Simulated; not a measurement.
# C4H6: single points with varied inputs, part 2 of 2

Gaussian basis; the settings change from run to run. Earlier steps stand in the parts before.

## 7. B3LYP5/def2-TZVPP

Options: atoms shaken by 0.08 Å, a grid of angular degree 11, a point charge of 0.50 e beside it.

in.yaml

```yaml
crystal:
  periodic: [false, false, false]
  atoms:
    - {symbol: C, position_ang: [-1.051447, 0.701202, -0.646975]}
    - {symbol: C, position_ang: [-0.049161, -0.237312, -0.074824]}
    - {symbol: C, position_ang: [0.360624, -1.313977, 0.353793]}
    - {symbol: C, position_ang: [1.240459, -0.190509, 0.772473]}
    - {symbol: H, position_ang: [-1.788615, 0.261886, -1.288217]}
    - {symbol: H, position_ang: [-1.706354, 1.195018, 0.015866]}
    - {symbol: H, position_ang: [-0.353596, 1.337379, -1.284963]}
    - {symbol: H, position_ang: [0.438304, -2.385921, -0.012020]}
    - {symbol: H, position_ang: [1.081305, 0.012387, 1.938916]}
    - {symbol: H, position_ang: [2.069786, 0.183572, 0.490240]}
basis:
  gaussian: {orbitals: def2-TZVPP, final_grid: {core_spheres: 5, valence_spheres: 4, degree: 11}, point_charges: [{charge: 0.50, position_ang: [4.987, -0.803, -0.209]}]}
hamiltonian: {xc: {name: B3LYP5}}
output: {forces: true}
```

On the command line:

```sh
$ dft run in.yaml --threads 2 --pin off --events-out ev --progress --plain --max-ram 4352MiB
```

The log of the run, cut to the lines that bear on the results:

```text
Functional definition: B3LYP5
  name "B3LYP5"
  cite "Stephens, Devlin, Chabalowski & Frisch, J. Phys. Chem. 98, 11623 (1994) doi:10.1021/j100096a001"
  cite "Becke, Phys. Rev. A 38, 3098 (1988) doi:10.1103/PhysRevA.38.3098"
  cite "Lee, Yang & Parr, Phys. Rev. B 37, 785 (1988) doi:10.1103/PhysRevB.37.785"
  cite "Vosko, Wilk & Nusair, Can. J. Phys. 58, 1200 (1980) doi:10.1139/p80-159"
[...]
1074 factors; their error is unknown
[...]
mean field -4240.79621388 eV, -155.8463863450 hartree, gradient 1.3e-5 eV, S^2 0.000000; 0 other end points of the search recorded, 0 dependent functions left out
[...]
reference -4240.79637194 eV, -155.8463921538 hartree; 15, 15 occupied and 193, 193 virtual orbitals, 1074 factors
Total energy: -4240.79637194 eV, -155.8463921538 hartree
Atom 0 at    -1.051447     0.701202    -0.646975 Å, force     2.396426    -0.288355    -1.943357 eV/Å
Atom 1 at    -0.049161    -0.237312    -0.074824 Å, force    -2.512597     4.942489     0.177187 eV/Å
Atom 2 at     0.360624    -1.313977     0.353793 Å, force     2.899070    -6.639358    -1.321223 eV/Å
Atom 3 at     1.240459    -0.190509     0.772473 Å, force    -7.295140    -1.531472     5.824339 eV/Å
Atom 4 at    -1.788615     0.261886    -1.288217 Å, force     0.007324    -0.917244    -0.850920 eV/Å
Atom 5 at    -1.706354     1.195018     0.015866 Å, force     0.155515     1.096273     1.351425 eV/Å
Atom 6 at    -0.353596     1.337379    -1.284963 Å, force    -1.595299     0.129792     0.737294 eV/Å
Atom 7 at     0.438304    -2.385921    -0.012020 Å, force    -0.437882     1.272532     1.191387 eV/Å
Atom 8 at     1.081305     0.012387     1.938916 Å, force     0.529221    -0.039359    -2.395362 eV/Å
Atom 9 at     2.069786     0.183572     0.490240 Å, force     5.891803     1.980710    -2.792449 eV/Å
Dipole moment:    -0.301831     0.069821    -0.207022 e Å
```

It took 1.2 s on 2 threads of AMD EPYC 9R45, shared host; peak memory 0.42 GiB.

Largest force 9.460 eV/Å, dipole 1.79 D.

## 8. wB97/aug-cc-pVTZ

Options: charge -1, multiplicity 2, atoms shaken by 0.08 Å, a grid of angular degree 47.

in.yaml

```yaml
crystal:
  periodic: [false, false, false]
  atoms:
    - {symbol: C, position_ang: [-0.977637, 0.667936, -0.782289]}
    - {symbol: C, position_ang: [0.173928, -0.024738, -0.066252]}
    - {symbol: C, position_ang: [0.423605, -1.362480, 0.241434]}
    - {symbol: C, position_ang: [1.090138, -0.151987, 0.767452]}
    - {symbol: H, position_ang: [-1.821824, 0.116960, -1.327070]}
    - {symbol: H, position_ang: [-1.576281, 1.455937, 0.224876]}
    - {symbol: H, position_ang: [-0.487994, 1.436064, -1.346481]}
    - {symbol: H, position_ang: [0.301000, -2.361403, 0.073562]}
    - {symbol: H, position_ang: [1.104873, 0.006041, 1.911669]}
    - {symbol: H, position_ang: [1.971836, 0.153714, 0.380519]}
basis:
  gaussian: {orbitals: aug-cc-pVTZ, final_grid: {core_spheres: 20, valence_spheres: 16, degree: 47}}
total_charge: -1
magnetization: {spin_polarized: true, initial_magnetization: 1}
hamiltonian: {xc: {name: wB97}}
output: {forces: true}
```

Same command.

The log of the run, cut to the lines that bear on the results:

```text
Functional definition: wB97
  name "wB97"
  cite "Chai & Head-Gordon, J. Chem. Phys. 128, 084106 (2008) doi:10.1063/1.2834918"
  cite "Becke, J. Chem. Phys. 107, 8554 (1997) doi:10.1063/1.475007"
[...]
  # The coefficients of nought are those of the uniform gas.
[...]
      + integral(e_c_pw_opposite_spin*poly(b97_u_opposite, 1, cos1, cos2, cos3, cos4))
1172 factors; their error is unknown
727 factors; integrals over basis functions are off by at most 3.9e-5 eV
[...]
a density is far from that of the atoms, so the factors are made again for it
1887 factors; integrals over basis functions are off by at most 1.3e-3 eV
743 factors; integrals over basis functions are off by at most 3.9e-5 eV
mean field -4239.61268306 eV, -155.8028923897 hartree, gradient 1.3e-5 eV, S^2 0.751273; 0 other end points of the search recorded, 0 dependent functions left out
[...]
Atom 0 at    -0.977637     0.667936    -0.782289 Å, force    -0.885043     2.493474     3.845793 eV/Å
Atom 1 at     0.173928    -0.024738    -0.066252 Å, force   -13.643180    -5.615207    -8.331607 eV/Å
Atom 2 at     0.423605    -1.362480     0.241434 Å, force    -0.435669     7.025336    -1.419869 eV/Å
Atom 3 at     1.090138    -0.151987     0.767452 Å, force     8.487763    -1.667737    11.052646 eV/Å
Atom 4 at    -1.821824     0.116960    -1.327070 Å, force     1.740832     0.423449     0.950600 eV/Å
Atom 5 at    -1.576281     1.455937     0.224876 Å, force     1.606546    -2.439058    -3.077092 eV/Å
Atom 6 at    -0.487994     1.436064    -1.346481 Å, force    -0.399739     0.651181    -0.947288 eV/Å
Atom 7 at     0.301000    -2.361403     0.073562 Å, force    -0.138960    -2.144229    -0.274521 eV/Å
Atom 8 at     1.104873     0.006041     1.911669 Å, force    -0.462857     0.443572    -1.246713 eV/Å
Atom 9 at     1.971836     0.153714     0.380519 Å, force     4.130306     0.829221    -0.551949 eV/Å
Dipole moment:     1.891814    -1.324276     1.001961 e Å
```

It took 39 s on 2 threads of AMD EPYC 9R45, shared host; peak memory 1.9 GiB.

Largest force 16.944 eV/Å, ⟨S²⟩ 0.751.

## 9. SVWN5/cc-pVTZ-DK

in.yaml

```yaml
crystal:
  periodic: [false, false, false]
  atoms:
    - {symbol: C, position_ang: [-1.043830, 0.759101, -0.695712]}
    - {symbol: C, position_ang: [-0.069312, -0.136878, -0.064982]}
    - {symbol: C, position_ang: [0.402586, -1.309867, 0.185664]}
    - {symbol: C, position_ang: [1.150678, -0.168680, 0.805415]}
    - {symbol: H, position_ang: [-1.788574, 0.204682, -1.269256]}
    - {symbol: H, position_ang: [-1.557490, 1.357567, 0.062629]}
    - {symbol: H, position_ang: [-0.537769, 1.462890, -1.363301]}
    - {symbol: H, position_ang: [0.354824, -2.379458, 0.072295]}
    - {symbol: H, position_ang: [1.055974, 0.024664, 1.876043]}
    - {symbol: H, position_ang: [2.115814, 0.134779, 0.394303]}
basis:
  gaussian: {orbitals: cc-pVTZ-DK}
hamiltonian: {xc: {name: SVWN5}}
output: {forces: true}
```

Launched as before.

The log of the run, cut to the lines that bear on the results:

```text
Functional definition: SVWN5
  name "SVWN5"
  cite "Dirac, Proc. Camb. Phil. Soc. 26, 376 (1930) doi:10.1017/S0305004100016108"
  cite "Slater, Phys. Rev. 81, 385 (1951) doi:10.1103/PhysRev.81.385"
  cite "Vosko, Wilk & Nusair, Can. J. Phys. 58, 1200 (1980) doi:10.1139/p80-159"
[...]
1020 factors; their error is unknown
[...]
mean field -4206.59789781 eV, -154.5896214101 hartree, gradient 3.2e-5 eV, S^2 0.000000; 0 other end points of the search recorded, 0 dependent functions left out
[...]
reference -4206.59793325 eV, -154.5896227125 hartree; 15, 15 occupied and 189, 189 virtual orbitals, 1020 factors
Total energy: -4206.59793325 eV, -154.5896227125 hartree
Relativity: scalar
Atom 0 at    -1.043830     0.759101    -0.695712 Å, force     0.429136    -0.453593     0.273567 eV/Å
Atom 1 at    -0.069312    -0.136878    -0.064982 Å, force    -0.262307     0.396516    -0.157629 eV/Å
Atom 2 at     0.402586    -1.309867     0.185664 Å, force     0.083317     0.154008     0.070559 eV/Å
Atom 3 at     1.150678    -0.168680     0.805415 Å, force    -0.247039    -0.113989    -0.185136 eV/Å
Atom 4 at    -1.788574     0.204682    -1.269256 Å, force    -0.195020    -0.140746    -0.149920 eV/Å
Atom 5 at    -1.557490     1.357567     0.062629 Å, force    -0.123747     0.172987     0.190590 eV/Å
Atom 6 at    -0.537769     1.462890    -1.363301 Å, force     0.127394     0.198936    -0.160520 eV/Å
Atom 7 at     0.354824    -2.379458     0.072295 Å, force    -0.011240    -0.327562    -0.032507 eV/Å
Atom 8 at     1.055974     0.024664     1.876043 Å, force    -0.041933     0.042511     0.273153 eV/Å
Atom 9 at     2.115814     0.134779     0.394303 Å, force     0.241438     0.070932    -0.122157 eV/Å
Dipole moment:    -0.159721     0.053948    -0.110248 e Å
```

Wall time 0.7 s (2 threads of AMD EPYC 9R45, shared host).

Largest force 0.682 eV/Å, dipole 0.97 D.

## 10. RPBE/6-31++G**

in.yaml: that of step 9 with these lines changed.

```diff
@@ -14,4 +14,4 @@
 basis:
-  gaussian: {orbitals: cc-pVTZ-DK}
-hamiltonian: {xc: {name: SVWN5}}
+  gaussian: {orbitals: "6-31++G**"}
+hamiltonian: {xc: {name: RPBE}}
 output: {forces: true}
```

Launched as before.

The log of the run, cut to the lines that bear on the results:

```text
Functional definition: RPBE
  name "RPBE"
  cite "Hammer, Hansen & Nørskov, Phys. Rev. B 59, 7413 (1999) doi:10.1103/PhysRevB.59.7413"
  cite "Perdew, Burke & Ernzerhof, Phys. Rev. Lett. 77, 3865 (1996) doi:10.1103/PhysRevLett.77.3865"
[...]
1140 factors; their error is unknown
[...]
mean field -4244.24143681 eV, -155.9729959525 hartree, gradient 2.4e-5 eV, S^2 0.000000; 0 other end points of the search recorded, 0 dependent functions left out
[...]
reference -4244.24152200 eV, -155.9729990831 hartree; 15, 15 occupied and 97, 97 virtual orbitals, 1140 factors
Total energy: -4244.24152200 eV, -155.9729990831 hartree
Atom 0 at    -1.043830     0.759101    -0.695712 Å, force    -0.131478     0.121388    -0.084870 eV/Å
Atom 1 at    -0.069312    -0.136878    -0.064982 Å, force    -0.650707     1.016869    -0.389488 eV/Å
Atom 2 at     0.402586    -1.309867     0.185664 Å, force     0.300291    -1.491926     0.103771 eV/Å
Atom 3 at     1.150678    -0.168680     0.805415 Å, force     0.439122     0.221578     0.330594 eV/Å
Atom 4 at    -1.788574     0.204682    -1.269256 Å, force    -0.281001    -0.172461    -0.213748 eV/Å
Atom 5 at    -1.557490     1.357567     0.062629 Å, force    -0.198502     0.232061     0.239510 eV/Å
Atom 6 at    -0.537769     1.462890    -1.363301 Å, force     0.145066     0.267556    -0.240831 eV/Å
Atom 7 at     0.354824    -2.379458     0.072295 Å, force    -0.009122    -0.413619    -0.037374 eV/Å
Atom 8 at     1.055974     0.024664     1.876043 Å, force    -0.000635     0.089667     0.416720 eV/Å
Atom 9 at     2.115814     0.134779     0.394303 Å, force     0.386967     0.128887    -0.124282 eV/Å
Dipole moment:    -0.154632     0.050920    -0.106831 e Å
```

It took 0.7 s on 2 threads of AMD EPYC 9R45, shared host.

Largest force 1.525 eV/Å, dipole 0.94 D.

## 11. All runs side by side

```tsv
level	charge	multiplicity	geometry	functions	energy (eV)	time
B3LYP/def2-TZVPP	0	1	shaken	208	-4241.795	0.55 s
PBE0/STO-3G	0	1	relaxed	26	-4187.094	0.25 s
r2SCAN50/cc-pVTZ	0	1	shaken	204	-4227.695	1.4 s
SVWN5/6-31G*	0	1	relaxed	72	-4203.321	0.25 s
PBE/aug-cc-pVDZ	0	1	relaxed	146	-4237.949	0.85 s
B3LYP5/def2-TZVPP	0	1	shaken, point charge	208	-4240.796	1.2 s
wB97/aug-cc-pVTZ	-1	2	shaken	322	-4239.613	39 s
SVWN5/cc-pVTZ-DK	0	1	relaxed	204	-4206.598	0.7 s
RPBE/6-31++G**	0	1	relaxed	112	-4244.242	0.7 s
```

## 12. Outcome

The summary covers parts 1 to 2.

```
                                         quantity                   value
                                             runs                       9
                                         quickest     PBE0/STO-3G, 0.25 s
                                          slowest  wB97/aug-cc-pVTZ, 39 s
spread of total energies, same state and geometry                 57.1 eV
                  dipole, same state and geometry          0.80 to 0.97 D
```

**Reading.** Run time spans a factor of 156, from PBE0/STO-3G to wB97/aug-cc-pVTZ. The jobs differ in tasks and options as well as level. The totals spread over 57 eV; they can't be compared across methods or bases. At the PBE0-D4/def2-TZVP geometry and in the same state, runs without warnings or point charges leave forces up to 1.53 eV/Å (RPBE/6-31++G**). At that geometry and state the dipole changes by 21 % between the lowest and highest value.
